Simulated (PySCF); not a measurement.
# C6H4 (triplet): fields and orbitals

For C6H4 (triplet), the scripts below see where an electron leaves and enters, treat its π system by CASSCF and NEVPT2 and analyse its density (charges, bond critical points, surface potential).

Computed with PySCF 2.14.0. Level: levels as typed in each script, gas phase, geometry from GFN2-xTB.

## Step 1: The system as given

10 atoms, charge 0, spin multiplicity 3.

Bond lengths: C1–C2 1.372 Å, C1–C6 1.366 Å, C2–C3 1.371 Å, C2–H7 1.081 Å, C3–C4 1.366 Å, C4–C5 1.393 Å, C4–H8 1.079 Å, C5–C6 1.392 Å, C5–H9 1.081 Å, C6–H10 1.079 Å. Angles: C2–C1–C6 123.3°, C1–C2–C3 117.2°, C1–C2–H7 121.4°, C3–C2–H7 121.4°, C2–C3–C4 123.3°, C3–C4–C5 117.3°, C3–C4–H8 122.0°, C5–C4–H8 120.7°, C4–C5–C6 121.6°, C4–C5–H9 119.2°, C6–C5–H9 119.2°, C1–C6–C5 117.3°, C1–C6–H10 122.0°, C5–C6–H10 120.7°.

As a file:

```
atom     x (Å)     y (Å)    z (Å)
  C1   0.73474   1.17225  0.00000
  C2   1.45272   0.00319  0.00000
  C3   0.74077  -1.16843  0.00000
  C4  -0.62458  -1.21692  0.00000
  C5  -1.30734  -0.00285  0.00000
  C6  -0.63085   1.21369  0.00000
  H7   2.53406   0.00543  0.00000
  H8  -1.16375  -2.15193  0.00000
  H9  -2.38824  -0.00500  0.00000
 H10  -1.17483   2.14591  0.00000
```

## Step 2: Removing and adding an electron (r2SCAN/6-31+g*)

The input, input.py:

```python
import numpy as np
from pyscf import gto, scf, dft
from pyscf.scf import atom_ks, atom_hf
from scipy.linalg import block_diag

def solve(mol, dm0=None, hcore=None):
    mf = (dft.UKS if mol.spin else dft.RKS)(mol, xc='r2scan')
    mf.grids.level = 3
    mf = mf.density_fit(auxbasis='def2-universal-jkfit')
    mf.conv_tol, mf.max_cycle = 1e-8, 80
    if hcore is not None:
        mf.get_hcore = lambda *args: hcore
    mf.kernel(dm0)
    if not mf.converged:
        mf = mf.newton().run(mf.mo_coeff, mf.mo_occ, max_cycle=30)
    assert mf.converged, 'SCF not converged'
    return mf

mol = gto.M(atom='''
C      0.73474     1.17225     0.00000
C      1.45272     0.00319     0.00000
C      0.74077    -1.16843     0.00000
C     -0.62458    -1.21692     0.00000
C     -1.30734    -0.00285     0.00000
C     -0.63085     1.21369     0.00000
H      2.53406     0.00543     0.00000
H     -1.16375    -2.15193     0.00000
H     -2.38824    -0.00500     0.00000
H     -1.17483     2.14591     0.00000
''', basis='6-31+g*', charge=0, spin=2, verbose=4)
mf = solve(mol)
out = dict(e0=mf.e_tot, dm0=mf.make_rdm1(), c=mf.mo_coeff, occ=mf.mo_occ, eps=mf.mo_energy)
for name, dq, spin in [('cation', 1, 1), ('anion', -1, 1)]:
    ion = mol.copy().set(charge=mol.charge + dq, spin=spin).build()
    mi = solve(ion)
    if spin and dq > 0 and mol.nao < 130:
        c, _, stable, _ = mi.stability(return_status=True)
        if not stable:
            mi = solve(ion, mi.make_rdm1(c, mi.mo_occ))
    print(name, 'vertical energy change / eV', (mi.e_tot - mf.e_tot) * 27.211386)
    out.update({'e_' + name: mi.e_tot, 'dm_' + name: mi.make_rdm1(), 's2_' + name: mi.spin_square()[0], 'eps_' + name: mi.mo_energy, 'occ_' + name: mi.mo_occ})
# spherically averaged free atoms, for the promolecule
atm = atom_ks.get_atm_nrks(mol, xc='r2scan')
pro = block_diag(*[(atm[a[0]][2] * atm[a[0]][3]) @ atm[a[0]][2].T for a in mol._atom])
np.savez('result.npz', pro=pro, **out)
```

On the command line:

```sh
> OMP_NUM_THREADS=1 python input.py
```

Standard output:

```text
[ENV] PYSCF_TMPDIR <dir>
[ENV] PYSCF_MAX_MEMORY 1375
[INPUT] verbose = 4
[INPUT] num. atoms = 10
[INPUT] num. electrons = 40
[INPUT] charge = 0
[INPUT] spin (= nelec alpha-beta = 2S) = 2
[INPUT] symmetry False subgroup None
[INPUT] Mole.unit = angstrom
[INPUT] Symbol           X                Y                Z      unit          X                Y                Z       unit  Magmom
[INPUT]  1 C      0.734740000000   1.172250000000   0.000000000000 AA    1.388457372763   2.215231449521   0.000000000000 Bohr   0.0
[INPUT]  2 C      1.452720000000   0.003190000000   0.000000000000 AA    2.745242935678   0.006028226337   0.000000000000 Bohr   0.0
[INPUT]  3 C      0.740770000000  -1.168430000000   0.000000000000 AA    1.399852421294  -2.208012695726   0.000000000000 Bohr   0.0
[INPUT]  4 C     -0.624580000000  -1.216920000000   0.000000000000 AA   -1.180285142881  -2.299645515506   0.000000000000 Bohr   0.0
[INPUT]  5 C     -1.307340000000  -0.002850000000   0.000000000000 AA   -2.470514551689  -0.005385719455   0.000000000000 Bohr   0.0
[INPUT]  6 C     -0.630850000000   1.213690000000   0.000000000000 AA   -1.192133725682   2.293541700123   0.000000000000 Bohr   0.0
[INPUT]  7 H      2.534060000000   0.005430000000   0.000000000000 AA    4.788679383215   0.010261212856   0.000000000000 Bohr   0.0
[INPUT]  8 H     -1.163750000000  -2.151930000000   0.000000000000 AA   -2.199168777463  -4.066558339235   0.000000000000 Bohr   0.0
[INPUT]  9 H     -2.388240000000  -0.005000000000   0.000000000000 AA   -4.513119519731  -0.009448630623   0.000000000000 Bohr   0.0
[INPUT] 10 H     -1.174830000000   2.145910000000   0.000000000000 AA   -2.220106942923   4.055182187965   0.000000000000 Bohr   0.0

nuclear repulsion = 187.085345664543
number of shells = 56
number of NR pGTOs = 202
number of NR cGTOs = 116
basis = 6-31+g*
ecp = {}

******** <class 'pyscf.df.df_jk.DFUKS'> ********
method = DFUKS
initial guess = minao
damping factor = 0
level_shift factor = 0
DIIS = <class 'pyscf.scf.diis.CDIIS'>
diis_start_cycle = 1
diis_space = 8
diis_damp = 0
SCF conv_tol = 1e-08
SCF conv_tol_grad = None
SCF max_cycles = 80
direct_scf = False
number electrons alpha = 21  beta = 19
XC library pyscf.dft.libxc version 7.0.0
    S. Lehtola, C. Steigemann, M. J.T. Oliveira, and M. A.L. Marques.,  SoftwareX 7, 1–5 (2018)
XC functionals = r2scan
    J. W. Furness, A. D. Kaplan, J. Ning, J. P. Perdew, and J. Sun.,  J. Phys. Chem. Lett. 11, 8208-8215 (2020)
    J. W. Furness, A. D. Kaplan, J. Ning, J. P. Perdew, and J. Sun.,  J. Phys. Chem. Lett. 11, 9248-9248 (2020)
    J. W. Furness, A. D. Kaplan, J. Ning, J. P. Perdew, and J. Sun.,  J. Phys. Chem. Lett. 11, 8208-8215 (2020)
    J. W. Furness, A. D. Kaplan, J. Ning, J. P. Perdew, and J. Sun.,  J. Phys. Chem. Lett. 11, 9248-9248 (2020)
radial grids:
    Treutler-Ahlrichs [JCP 102, 346 (1995); DOI:10.1063/1.469408] (M4) radial grids

becke partition: Becke, JCP 88, 2547 (1988); DOI:10.1063/1.454033
pruning grids: <function nwchem_prune at 0x73ef5bd75f80>
grids dens level: 3
symmetrized grids: False
atomic radii adjust function: <function treutler_atomic_radii_adjust at 0x73ef5bd76480>
small_rho_cutoff = 0
Set gradient conv threshold to 0.0001
tot grids = 123944
init E= -231.597515125757
[... the frontier-level lines of each cycle are left out ...]


cycle= 1 E= -230.69661681677  delta_E= 0.901  |g|= 0.266  |ddm|= 6.05
cycle= 2 E= -230.685816508387  delta_E= 0.0108  |g|= 0.315  |ddm|= 2.53
cycle= 3 E= -230.7387485862  delta_E= -0.0529  |g|= 0.0602  |ddm|= 1.51
cycle= 4 E= -230.739620699392  delta_E= -0.000872  |g|= 0.0493  |ddm|= 0.291
cycle= 5 E= -230.741228269032  delta_E= -0.00161  |g|= 0.0123  |ddm|= 0.122
cycle= 6 E= -230.741356540579  delta_E= -0.000128  |g|= 0.00641  |ddm|= 0.0364
cycle= 7 E= -230.741425953935  delta_E= -6.94e-05  |g|= 0.00324  |ddm|= 0.0336
cycle= 8 E= -230.741476119202  delta_E= -5.02e-05  |g|= 0.000998  |ddm|= 0.0345
cycle= 9 E= -230.741481475554  delta_E= -5.36e-06  |g|= 0.000317  |ddm|= 0.015
cycle= 10 E= -230.741481558049  delta_E= -8.25e-08  |g|= 0.000421  |ddm|= 0.0025
cycle= 11 E= -230.741481680489  delta_E= -1.22e-07  |g|= 0.000103  |ddm|= 0.0012
cycle= 12 E= -230.741481688468  delta_E= -7.98e-09  |g|= 5.64e-05  |ddm|= 0.000513
Extra cycle  E= -230.7414816851  delta_E= 3.37e-09  |g|= 9.84e-05  |ddm|= 0.0003
converged SCF energy = -230.7414816851  <S^2> = 2.0371725  2S+1 = 3.0246801

******** <class 'pyscf.df.df_jk.DFUKS'> ********
method = DFUKS
initial guess = minao
damping factor = 0
level_shift factor = 0
DIIS = <class 'pyscf.scf.diis.CDIIS'>
diis_start_cycle = 1
diis_space = 8
diis_damp = 0
SCF conv_tol = 1e-08
SCF conv_tol_grad = None
SCF max_cycles = 80
direct_scf = False
number electrons alpha = 20  beta = 19
XC library pyscf.dft.libxc version 7.0.0
    S. Lehtola, C. Steigemann, M. J.T. Oliveira, and M. A.L. Marques.,  SoftwareX 7, 1–5 (2018)
XC functionals = r2scan
    J. W. Furness, A. D. Kaplan, J. Ning, J. P. Perdew, and J. Sun.,  J. Phys. Chem. Lett. 11, 8208-8215 (2020)
    J. W. Furness, A. D. Kaplan, J. Ning, J. P. Perdew, and J. Sun.,  J. Phys. Chem. Lett. 11, 9248-9248 (2020)
    J. W. Furness, A. D. Kaplan, J. Ning, J. P. Perdew, and J. Sun.,  J. Phys. Chem. Lett. 11, 8208-8215 (2020)
    J. W. Furness, A. D. Kaplan, J. Ning, J. P. Perdew, and J. Sun.,  J. Phys. Chem. Lett. 11, 9248-9248 (2020)
radial grids:
    Treutler-Ahlrichs [JCP 102, 346 (1995); DOI:10.1063/1.469408] (M4) radial grids

becke partition: Becke, JCP 88, 2547 (1988); DOI:10.1063/1.454033
pruning grids: <function nwchem_prune at 0x73ef5bd75f80>
grids dens level: 3
symmetrized grids: False
atomic radii adjust function: <function treutler_atomic_radii_adjust at 0x73ef5bd76480>
small_rho_cutoff = 0
Set gradient conv threshold to 0.0001
tot grids = 123944
init E= -231.597515125757
...
direct_scf = False
number electrons alpha = 21  beta = 20
XC library pyscf.dft.libxc version 7.0.0
    S. Lehtola, C. Steigemann, M. J.T. Oliveira, and M. A.L. Marques.,  SoftwareX 7, 1–5 (2018)
XC functionals = r2scan
    J. W. Furness, A. D. Kaplan, J. Ning, J. P. Perdew, and J. Sun.,  J. Phys. Chem. Lett. 11, 8208-8215 (2020)
    J. W. Furness, A. D. Kaplan, J. Ning, J. P. Perdew, and J. Sun.,  J. Phys. Chem. Lett. 11, 9248-9248 (2020)
    J. W. Furness, A. D. Kaplan, J. Ning, J. P. Perdew, and J. Sun.,  J. Phys. Chem. Lett. 11, 8208-8215 (2020)
    J. W. Furness, A. D. Kaplan, J. Ning, J. P. Perdew, and J. Sun.,  J. Phys. Chem. Lett. 11, 9248-9248 (2020)
radial grids:
    Treutler-Ahlrichs [JCP 102, 346 (1995); DOI:10.1063/1.469408] (M4) radial grids

becke partition: Becke, JCP 88, 2547 (1988); DOI:10.1063/1.454033
pruning grids: <function nwchem_prune at 0x73ef5bd75f80>
grids dens level: 3
symmetrized grids: False
atomic radii adjust function: <function treutler_atomic_radii_adjust at 0x73ef5bd76480>
small_rho_cutoff = 0
Set gradient conv threshold to 0.0001
tot grids = 123944
init E= -231.597515125757


cycle= 1 E= -230.668672123749  delta_E= 0.929  |g|= 0.41  |ddm|= 5.98
cycle= 2 E= -230.425075872969  delta_E= 0.244  |g|= 0.749  |ddm|= 69.9
cycle= 3 E= -230.78156202028  delta_E= -0.356  |g|= 0.122  |ddm|= 69.9
cycle= 4 E= -230.788237308541  delta_E= -0.00668  |g|= 0.0659  |ddm|= 0.698
cycle= 5 E= -230.7908421374  delta_E= -0.0026  |g|= 0.0145  |ddm|= 0.796
cycle= 6 E= -230.790936707033  delta_E= -9.46e-05  |g|= 0.00679  |ddm|= 0.246
cycle= 7 E= -230.790939770716  delta_E= -3.06e-06  |g|= 0.00648  |ddm|= 0.129
cycle= 8 E= -230.790962817083  delta_E= -2.3e-05  |g|= 0.00298  |ddm|= 0.0425
cycle= 9 E= -230.790970989265  delta_E= -8.17e-06  |g|= 0.00067  |ddm|= 0.0649
cycle= 10 E= -230.790972502324  delta_E= -1.51e-06  |g|= 0.000449  |ddm|= 0.0148
cycle= 11 E= -230.790972714054  delta_E= -2.12e-07  |g|= 0.000448  |ddm|= 0.00731
cycle= 12 E= -230.79097301663  delta_E= -3.03e-07  |g|= 7.58e-05  |ddm|= 0.00511
cycle= 13 E= -230.790973023875  delta_E= -7.25e-09  |g|= 7.91e-05  |ddm|= 0.00801
Extra cycle  E= -230.790973005214  delta_E= 1.87e-08  |g|= 0.00019  |ddm|= 0.00129
converged SCF energy = -230.790973005214  <S^2> = 0.75943072  2S+1 = 2.0094086
anion vertical energy change / eV -1.3467274152805342
Spherically averaged atomic KS for {'H', 'C'}

******** <class 'pyscf.scf.atom_ks.AtomSphAverageRKS'> ********
method = AtomSphAverageRKS
initial guess = vsap
damping factor = 0
level_shift factor = 0
diis_start_cycle = 1
diis_space = 12
SCF conv_tol = 1e-09
SCF conv_tol_grad = None
SCF max_cycles = 50
direct_scf = True
direct_scf_tol = 1e-13
XC library pyscf.dft.libxc version 7.0.0
    S. Lehtola, C. Steigemann, M. J.T. Oliveira, and M. A.L. Marques.,  SoftwareX 7, 1–5 (2018)
XC functionals = r2scan
    J. W. Furness, A. D. Kaplan, J. Ning, J. P. Perdew, and J. Sun.,  J. Phys. Chem. Lett. 11, 8208-8215 (2020)
    J. W. Furness, A. D. Kaplan, J. Ning, J. P. Perdew, and J. Sun.,  J. Phys. Chem. Lett. 11, 9248-9248 (2020)
    J. W. Furness, A. D. Kaplan, J. Ning, J. P. Perdew, and J. Sun.,  J. Phys. Chem. Lett. 11, 8208-8215 (2020)
    J. W. Furness, A. D. Kaplan, J. Ning, J. P. Perdew, and J. Sun.,  J. Phys. Chem. Lett. 11, 9248-9248 (2020)
radial grids:
    Treutler-Ahlrichs [JCP 102, 346 (1995); DOI:10.1063/1.469408] (M4) radial grids

becke partition: Becke, JCP 88, 2547 (1988); DOI:10.1063/1.454033
pruning grids: <function nwchem_prune at 0x73ef5bd75f80>
grids dens level: 3
symmetrized grids: False
atomic radii adjust function: <function treutler_atomic_radii_adjust at 0x73ef5bd76480>
User specified grid scheme (100, 434)
small_rho_cutoff = 0
Set gradient conv threshold to 3.16228e-05
tot grids = 24752
init E= 149.435220169407
cycle= 1 E= 149.374155537782  delta_E= -0.0611  |g|=    0  |ddm|= 0.687
cycle= 2 E= 149.35443900254  delta_E= -0.0197  |g|=    0  |ddm|= 0.464
cycle= 3 E= 149.343799486451  delta_E= -0.0106  |g|=    0  |ddm|= 0.227
cycle= 4 E= 149.342947784937  delta_E= -0.000852  |g|=    0  |ddm|= 0.0942
cycle= 5 E= 149.342506526914  delta_E= -0.000441  |g|=    0  |ddm|= 0.0469
cycle= 6 E= 149.342472462179  delta_E= -3.41e-05  |g|=    0  |ddm|= 0.0188
cycle= 7 E= 149.342454890976  delta_E= -1.76e-05  |g|=    0  |ddm|= 0.00938
cycle= 8 E= 149.342453554613  delta_E= -1.34e-06  |g|=    0  |ddm|= 0.00372
cycle= 9 E= 149.342452865798  delta_E= -6.89e-07  |g|=    0  |ddm|= 0.00186
cycle= 10 E= 149.342452813581  delta_E= -5.22e-08  |g|=    0  |ddm|= 0.000734
cycle= 11 E= 149.34245278667  delta_E= -2.69e-08  |g|=    0  |ddm|= 0.000367
cycle= 12 E= 149.342452784631  delta_E= -2.04e-09  |g|=    0  |ddm|= 0.000145
cycle= 13 E= 149.342452783486  delta_E= -1.14e-09  |g|=    0  |ddm|= 4.58e-05
cycle= 14 E= 149.342452783458  delta_E= -2.77e-11  |g|=    0  |ddm|= 5.9e-06
Extra cycle  E= 149.342452783456  delta_E= -2.27e-12  |g|=    0  |ddm|= 4.84e-06
Atomic HF for atom  C  converged. SCF energy = 149.342452783456

******** <class 'pyscf.scf.atom_ks.AtomSphAverageRKS'> ********
method = AtomSphAverageRKS
initial guess = vsap
damping factor = 0
level_shift factor = 0
diis_start_cycle = 1
diis_space = 12
SCF conv_tol = 1e-09
SCF conv_tol_grad = None
SCF max_cycles = 50
direct_scf = True
direct_scf_tol = 1e-13
XC library pyscf.dft.libxc version 7.0.0
    S. Lehtola, C. Steigemann, M. J.T. Oliveira, and M. A.L. Marques.,  SoftwareX 7, 1–5 (2018)
XC functionals = r2scan
    J. W. Furness, A. D. Kaplan, J. Ning, J. P. Perdew, and J. Sun.,  J. Phys. Chem. Lett. 11, 8208-8215 (2020)
    J. W. Furness, A. D. Kaplan, J. Ning, J. P. Perdew, and J. Sun.,  J. Phys. Chem. Lett. 11, 9248-9248 (2020)
    J. W. Furness, A. D. Kaplan, J. Ning, J. P. Perdew, and J. Sun.,  J. Phys. Chem. Lett. 11, 8208-8215 (2020)
    J. W. Furness, A. D. Kaplan, J. Ning, J. P. Perdew, and J. Sun.,  J. Phys. Chem. Lett. 11, 9248-9248 (2020)
radial grids:
    Treutler-Ahlrichs [JCP 102, 346 (1995); DOI:10.1063/1.469408] (M4) radial grids

becke partition: Becke, JCP 88, 2547 (1988); DOI:10.1063/1.454033
pruning grids: <function nwchem_prune at 0x73ef5bd75f80>
grids dens level: 3
symmetrized grids: False
atomic radii adjust function: <function treutler_atomic_radii_adjust at 0x73ef5bd76480>
User specified grid scheme (100, 434)
small_rho_cutoff = 0
Set gradient conv threshold to 3.16228e-05
tot grids = 26240
init E= 186.6414707215
cycle= 1 E= 186.635849538277  delta_E= -0.00562  |g|=    0  |ddm|= 0.153
cycle= 2 E= 186.635848178483  delta_E= -1.36e-06  |g|=    0  |ddm|= 0.00234
cycle= 3 E= 186.635848177458  delta_E= -1.03e-09  |g|=    0  |ddm|= 6.42e-05
cycle= 4 E= 186.635848177457  delta_E= -5.97e-13  |g|=    0  |ddm|= 8.77e-07
Extra cycle  E= 186.635848177457  delta_E= -1.71e-13  |g|=    0  |ddm|= 8.53e-07
Atomic HF for atom  H  converged. SCF energy = 186.635848177457
```

Wall time 6.3 min (1 thread of Intel Xeon Platinum 8488C (Sapphire Rapids), shared host); peak memory 0.72 GiB.

The free atoms at the end serve only for the promolecule density; their printed energies are not used.

(Continued in part 2 of 3.)
